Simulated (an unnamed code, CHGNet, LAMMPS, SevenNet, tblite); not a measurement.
## Ladder of methods for the elastic constant C11 of zinc-blende ZnS

Reference value: 98.1 GPa (measured, temperature not stated, not corrected to a static lattice, sources range from 98.1 to 104; as tabulated in Oses et al. (2018), arXiv:1811.08464).

```csv
level (code),value (GPa),cell (Å³/atom),difference (%)
Stillinger–Weber CdTeZnSeHgS0.sw (LAMMPS),104,19.75,+6.0
GFN1-xTB (tblite),68.0,22.43,-31
CHGNet-r²SCAN (CHGNet),103,19.56,+5.0
SevenNet-0 (SevenNet),98.4,20.25,+0.3
SevenNet-l3i5 (SevenNet),93.6,20.24,-4.6
LDA (unnamed code),117,18.57,+19.3
PBE (unnamed code),96.9,20.16,-1.2
PBEsol (unnamed code),107,19.21,+9.1
r²SCAN (unnamed code),108,19.56,+10.1
HSE06 (unnamed code),103,19.96,+5.0
PBE0 (unnamed code),105,19.90,+7.0
```

Leaving aside Stillinger–Weber CdTeZnSeHgS0.sw, which can be fitted to such values or carry a doubt: The reference's temperature isn't stated, so close values are not ranked against it. Off by more than 25 % (a bound picked here): GFN1-xTB (-31 %).

The reference has no zero-point or thermal correction, while the calculations are for a static lattice, so the differences are not the levels' errors alone. A static lattice is as a rule stiffer than a warm one, by over a tenth in soft solids.  Stillinger–Weber CdTeZnSeHgS0.sw: the potential file covers more elements than this solid holds. GFN1-xTB: the method was fitted mainly to molecules. GFN1-xTB: the run uses a supercell at the zone centre in place of a k mesh. Each level is taken at its own relaxed cell. Cutoffs and k meshes differ between the levels. The unnamed code's density-functional and Hartree–Fock values are scalar-relativistic unless marked +SOC, with PAW data made under PBE.

Empirical potentials (Stillinger–Weber CdTeZnSeHgS0.sw) are fitted to chosen data, which need not cover the solid at hand: agreement can be built in, and what lay outside the fit can be far off. Machine-learned potentials (CHGNet-r²SCAN, SevenNet-0, SevenNet-l3i5) are trained on DFT data, which may include these solids.

Differences are worked out from the printed values.

The unnamed code is a quantum-chemistry and plane-wave program.
